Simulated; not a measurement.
# SiCl (quartet): the correlation ladder, cc-pVDZ, part 2 of 2

Gaussian basis; cc-pVDZ, core rule «outside noble gas», up to 10 orbitals frozen.

## Step 9: CCSDTQ on ROHF

File in.yaml:

```yaml
crystal:
  periodic: [false, false, false]
  atoms:
    - {symbol: Si, position_ang: [0.000000, 0.000000, 0.000000]}
    - {symbol: Cl, position_ang: [0.000000, 0.000000, 2.057900]}
basis:
  gaussian: {orbitals: cc-pVDZ}
magnetization: {spin_polarized: false, initial_magnetization: 3}
correlation: {method: ccsdtq, electrons: outside_noble_gas}
```

Started as:

```
$ dft run in.yaml --threads 2 --pin off --events-out ev --progress --plain --max-ram 24576MiB --backend cuda --devices 0, --max-vram 18GiB
```

Standard output, shortened:

```text
Functional definition: HF
  name "HF"
  cite "Fock, Z. Phys. 61, 126 (1930) doi:10.1007/BF01340294"
  parent pbe
[...]
672 factors; integrals over basis functions are off by at most 1.2e-7 eV
[...]
mean field -20363.53037413 eV, -748.3459383526 hartree, gradient 2.4e-6 eV, S^2 3.750000; 3 other end points of the search recorded, 0 dependent functions left out
[...]
determinant -20363.53037413 eV, -748.3459383526 hartree, with singles and doubles -20368.76799165 eV, -748.5384172464 hartree
determinant -20360.65701354 eV, -748.2403442986 hartree, with singles and doubles -20366.31986531 eV, -748.4484502626 hartree
10 core orbitals not correlated: weight in the atoms' cores, before any rotation towards them, 1.000 or more for the frozen orbitals, at most 0.000 for the correlated occupied ones
reference -20363.53037413 eV, -748.3459383526 hartree; 7, 4 occupied and 19, 22 virtual orbitals, 672 factors
second order -4.64552995 eV of doubles, -0.02391499 eV of singles
cycle   1  -5.05128157 eV  change   -3.8e-1 eV  update   6.5e-2
[...]
cycle  17  -5.39491266 eV  change   -6.7e-7 eV  update   7.3e-7
Total energy: -20368.92528679 eV, -748.5441977361 hartree
```

Run time: 45 s. Hardware: 1 × H100 (card shared with other runs) with 2 threads of AMD EPYC 7R13, shared host; peak host memory 0.88 GiB.

From the report: correlation -5.3949 eV; T1 0.025; largest double amplitude 0.05.

## Step 10: CCSDTQ on UHF

Changes to in.yaml since step 9:

```diff
@@ -7,3 +7,3 @@
   gaussian: {orbitals: cc-pVDZ}
-magnetization: {spin_polarized: false, initial_magnetization: 3}
+magnetization: {spin_polarized: true, initial_magnetization: 3}
 correlation: {method: ccsdtq, electrons: outside_noble_gas}
```

The command is unchanged.

Standard output, shortened:

```text
Functional definition: HF
  name "HF"
  cite "Fock, Z. Phys. 61, 126 (1930) doi:10.1007/BF01340294"
  parent pbe
[...]
672 factors; integrals over basis functions are off by at most 1.2e-7 eV
[...]
mean field -20363.56665605 eV, -748.3472716886 hartree, gradient 2.3e-6 eV, S^2 3.753481; 1 other end points of the search recorded, 0 dependent functions left out
determinant -20363.56665605 eV, -748.3472716886 hartree, with singles and doubles -20368.76905070 eV, -748.5384561657 hartree
determinant -20360.94744940 eV, -748.2510176195 hartree, with singles and doubles -20366.32526562 eV, -748.4486487204 hartree
10 core orbitals not correlated: weight in the atoms' cores, before any rotation towards them, 1.000 or more for the frozen orbitals, at most 0.000 for the correlated occupied ones
reference -20363.56665605 eV, -748.3472716886 hartree; 7, 4 occupied and 19, 22 virtual orbitals, 672 factors
second order -4.63972424 eV of doubles, -0.00000000 eV of singles
cycle   1  -5.02196921 eV  change   -3.8e-1 eV  update   6.4e-2
[...]
cycle  17  -5.35898632 eV  change   -7.6e-7 eV  update   9.8e-7
Total energy: -20368.92564236 eV, -748.5442108032 hartree
```

Run time: 48 s. Hardware: 1 × H100 (card shared with other runs) with 2 threads of AMD EPYC 7R13, shared host; peak host memory 0.89 GiB.

From the report: ⟨S²⟩ of the determinant 3.753 (pure quartet: 3.75); correlation -5.3590 eV; T1 0.022; largest double amplitude 0.05.

## Step 11: CASSCF and MRCISD+Q, 11 electrons in 8 orbitals

File in.yaml:

```yaml
crystal:
  periodic: [false, false, false]
  atoms:
    - {symbol: Si, position_ang: [0.000000, 0.000000, 0.000000]}
    - {symbol: Cl, position_ang: [0.000000, 0.000000, 2.057900]}
basis:
  gaussian: {orbitals: cc-pVDZ}
magnetization: {spin_polarized: false, initial_magnetization: 3}
correlation: {method: fic_mrcisd_q, electrons: outside_noble_gas, active_space: {window: {electrons: 11, orbitals: 8}, shells: [{species: Cl, l: s, shell: 3}, {species: Cl, l: p, shell: 3}, {species: Si, l: s, shell: 3}, {species: Si, l: p, shell: 3}]}}
```

Started as:

```
$ dft run in.yaml --threads 1 --pin off --events-out ev --progress --plain --max-ram 4096MiB --backend cpu
```

Standard output, shortened:

```text
Functional definition: HF
  name "HF"
  cite "Fock, Z. Phys. 61, 126 (1930) doi:10.1007/BF01340294"
  parent pbe
[...]
672 factors; integrals over basis functions are off by at most 1.2e-7 eV
[...]
mean field -20363.53037413 eV, -748.3459383526 hartree, gradient 2.4e-6 eV, S^2 3.750000; 3 other end points of the search recorded, 0 dependent functions left out
reference -20363.53037413 eV, -748.3459383526 hartree; 17, 14 occupied and 19, 22 virtual orbitals, 672 factors
state -20363.97278612 eV, -748.3621966935 hartree
contracted CI cycle   1: correlation 0.00000000 eV, 0.0000000000 hartree, residual 1.75e1 eV
contracted CI cycle   2: correlation -4.39518282 eV, -0.1615199893 hartree, residual 3.08e0 eV
contracted CI cycle   3: correlation -4.55100491 eV, -0.1672463455 hartree, residual 6.85e-1 eV
contracted CI cycle   4: correlation -4.55922693 eV, -0.1675484993 hartree, residual 1.55e-1 eV
contracted CI cycle   5: correlation -4.55962784 eV, -0.1675632326 hartree, residual 3.60e-2 eV
contracted CI cycle   6: correlation -4.55965040 eV, -0.1675640614 hartree, residual 8.17e-3 eV
contracted CI cycle   7: correlation -4.55965161 eV, -0.1675641060 hartree, residual 1.86e-3 eV
contracted CI cycle   8: correlation -4.55965167 eV, -0.1675641081 hartree, residual 4.31e-4 eV
state -20363.97278612 eV, -748.3621966935 hartree; corrected -20368.87705650 eV, -748.5424253057 hartree
Total energy: -20368.87705650 eV, -748.5424253057 hartree
Checks for a lower state left out: starts, orbital_swaps
```

Run time: 1.7 s. Hardware: 1 thread of AMD EPYC 7R13, shared host.

From the report: 160 determinants; active occupations 2.00, 2.00, 2.00, 1.98, 1.00, 1.00, 1.00, 0.02.

## Step 12: CASSCF and NEVPT2, 11 electrons in 8 orbitals

File in.yaml:

```yaml
crystal:
  periodic: [false, false, false]
  atoms:
    - {symbol: Si, position_ang: [0.000000, 0.000000, 0.000000]}
    - {symbol: Cl, position_ang: [0.000000, 0.000000, 2.057900]}
basis:
  gaussian: {orbitals: cc-pVDZ}
magnetization: {spin_polarized: false, initial_magnetization: 3}
correlation: {method: sc_nevpt2, electrons: outside_noble_gas, active_space: {window: {electrons: 11, orbitals: 8}, shells: [{species: Cl, l: s, shell: 3}, {species: Cl, l: p, shell: 3}, {species: Si, l: s, shell: 3}, {species: Si, l: p, shell: 3}]}}
```

Launched as before.

Standard output:

```text
Functional definition: HF
  name "HF"
  cite "Fock, Z. Phys. 61, 126 (1930) doi:10.1007/BF01340294"
  parent pbe
  exchange = exact_x
  correlation = 0
672 factors; integrals over basis functions are off by at most 1.2e-7 eV
mean field evaluation 1: about -20362.3623 eV, gradient 8.2e0 eV
mean field evaluation 2: about -20362.3663 eV, gradient 8.2e0 eV
mean field evaluation 4: about -20363.4677 eV, gradient 1.9e0 eV
mean field evaluation 8: about -20363.5304 eV, gradient 3.3e-4 eV
mean field evaluation 16: about -20360.6570 eV, gradient 2.6e-5 eV
mean field -20363.53037413 eV, -748.3459383526 hartree, gradient 2.4e-6 eV, S^2 3.750000; 3 other end points of the search recorded, 0 dependent functions left out
reference -20363.53037413 eV, -748.3459383526 hartree; 17, 14 occupied and 19, 22 virtual orbitals, 672 factors
state -20363.97278612 eV, -748.3621966935 hartree
state -20363.97278612 eV, -748.3621966935 hartree; corrected -20367.81716210 eV, -748.5034749047 hartree
Total energy: -20367.81716210 eV, -748.5034749047 hartree
Checks for a lower state left out: starts, orbital_swaps
```

Wall time 1.1 s (1 thread of AMD EPYC 7R13, shared host).

From the report: 160 determinants; active occupations 2.00, 2.00, 2.00, 1.98, 1.00, 1.00, 1.00, 0.02.

## Step 13: Natural occupations

Natural occupations of the CASSCF valence state about the gap (report; correlated orbitals 3 to 8): 1.997, 1.981, 1.002, 1.002, 1.002, 0.020. The count of effectively unpaired electrons, Σ n²(2 − n)², is 3.00; a single determinant of this spin has 3.

## Step 14: All levels against the top one

The yardstick is UCCSDTQ, where the cluster series has nearly closed. Rows without a time come out of other runs: HF, MP2 and CCSD of CCSD(T), CCSDT of CCSDT(Q), CASSCF and MRCISD of the multireference runs. The times of RCCSD(T), UCCSD(T) include forces.

Differences are taken before rounding.

```csv
method,energy from the lowest RHF (meV),from UCCSDTQ (meV),time
RHF,0.0,+5395.4,
UHF,-36.3,+5359.1,
RMP2,-4669.4,+725.9,
UMP2,-4676.0,+719.4,
CISD,-4947.8,+447.5,3.6 s
RCCSD,-5238.2,+157.1,
UCCSD,-5239.3,+156.1,
RCCSD(T),-5365.6,+29.8,1.7 s
UCCSD(T),-5365.8,+29.6,1.5 s
BCCD(T),-5364.3,+31.1,1.3 s
RCCSDT,-5383.9,+11.5,
UCCSDT,-5384.2,+11.2,
RCCSDT(Q),-5394.8,+0.6,7 s
UCCSDT(Q),-5396.1,-0.7,6 s
RCCSDTQ,-5395.0,+0.4,45 s (GPU)
UCCSDTQ,-5395.4,0,48 s (GPU)
CASSCF valence,-442.5,+4952.9,
NEVPT2 valence,-4286.9,+1108.5,1.1 s
MRCISD valence,-5002.2,+393.2,
MRCISD+Q valence,-5346.8,+48.6,1.7 s
```

Some runs used a GPU and others CPU threads alone; cost is compared among the CPU runs only.

Among the levels timed on like hardware, those that no quicker one beats, quickest first: NEVPT2 valence (1.1 s, +1108.5 meV); BCCD(T) (1.3 s, +31.1 meV); UCCSD(T) (1.5 s, +29.6 meV); UCCSDT(Q) (6 s, -0.7 meV); RCCSDT(Q) (7 s, +0.6 meV).

With the free atoms at the same levels and basis (separate runs), the atomisation energy is 0.801 eV at UCCSDTQ, 0.794 eV at RCCSD(T), 0.793 eV at UCCSD(T), 0.879 eV at RHF.

## Step 15: Results

The summary covers parts 1 to 2.

```
                         quantity                                                                       value
     UCCSDTQ below the RHF energy                                                                  -5.3954 eV
                RMP2 from UCCSDTQ                                                                  +725.9 meV
                UMP2 from UCCSDTQ                                                                  +719.4 meV
               RCCSD from UCCSDTQ                                                                  +157.1 meV
            RCCSD(T) from UCCSDTQ                                                                   +29.8 meV
            UCCSD(T) from UCCSDTQ                                                                   +29.6 meV
           RCCSDT(Q) from UCCSDTQ                                                                    +0.6 meV
           UCCSDT(Q) from UCCSDTQ                                                                    -0.7 meV
      NEVPT2 valence from UCCSDTQ                                                                 +1108.5 meV
    MRCISD+Q valence from UCCSDTQ                                                                   +48.6 meV
levels within 1 kcal/mol (43 meV)  RCCSD(T), UCCSD(T), BCCD(T), RCCSDT, UCCSDT, RCCSDT(Q), UCCSDT(Q), RCCSDTQ
                    T1 diagnostic                                                                       0.024
   effectively unpaired electrons                                                                        3.00
```

In words: RCCSD(T) misses by +29.8 meV, 0.6 % of the correlation energy. One determinant dominates. Of the multireference levels listed MRCISD+Q valence comes nearest in total energy (+48.6 meV), which doesn't show that its space is the better one. These misses are within one basis, not against nature; the frozen cores of restricted and unrestricted runs differ, which can shift their rows.

For cost: RCCSDT(Q) gets within 0.6 meV in 7 s; the quickest level in the cost chart, NEVPT2 valence, takes 1.1 s and misses by 1108.5 meV.
